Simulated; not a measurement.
Hematite (α-Fe2O3) was calculated with PBE-D3(BJ) (PAW).

Run with plane-wave cutoff 500 eV, 10×10×10 k mesh, Fermi–Dirac smearing 0.05 eV, spin-polarised with opposed moments, scalar-relativistic PAW data made under PBE.

Cell (relaxed at this level; the run warned that an interatomic distance lies near a switch of the D3(BJ) dispersion term, which can move the cell):

```
Fe2O3
1.0
    4.81439    -2.49108     0.01932
    4.81439     2.49108     0.01932
    3.50894     0.00000     4.13178
Fe O
4 6
Cartesian
 11.24330   0.00000   3.56905
  4.67444   0.00000   1.48384
  1.89443   0.00000   0.60136
  8.46329   0.00000   2.68657
  5.03890  -0.94868   3.10849
  5.44305   1.71988   1.83533
  8.09883   0.94868   1.06192
  7.19753   0.77120   3.90123
  7.69468  -1.71988   2.33508
  5.94020  -0.77120   0.26919
```

**Question.** Estimate the magnetic moment (largest site, within a sphere) and band gap that the calculation returns.

**Answer.** 
* **magnetic moment (largest site, within a sphere)**: 3.28 μB
* **band gap**: 0.54 eV (on the SCF k mesh)

Measured, for comparison: band gap 2.6 eV (temperature not stated, no zero-point or thermal correction, photoemission and inverse photoemission; as tabulated in Parkinson (2016), arXiv:1602.06774). Computed (rounded) less measured: band gap -2.06 eV.

Note: a magnet's gap depends somewhat on the PAW data.

Moments are spin moments.

Static lattice: no zero-point or thermal effects.

It cost very roughly 8 core-minutes of CPU time.
